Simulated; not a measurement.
According to the unnamed program at the PBE level (PAW), C in the diamond structure (Fd-3m) relaxes to a = 3.572 Å. C has 4 nearest neighbours from 1.55 Å (tetrahedral).

The Kohn–Sham gap is 4.13 eV (indirect). The valence maximum lies at Γ and the conduction minimum on the Γ–X line, 73 % of the way from Γ (6 equivalent valleys).

Measured, for comparison: gap (eV) 5.48 [0 K or low temperature; as given in arXiv:1206.3780] against 4.13; a (Å) 3.553 [static lattice; 0 K; as given in Daniel Mejia-Rodriguez, S. B. Trickey, Physical review. B. (2018), arXiv:1807.09216] against 3.572. The calculation is for a static lattice.

Symmetry was held in the PBE relaxation.

Potentials: the later of the program's two PAW sets.
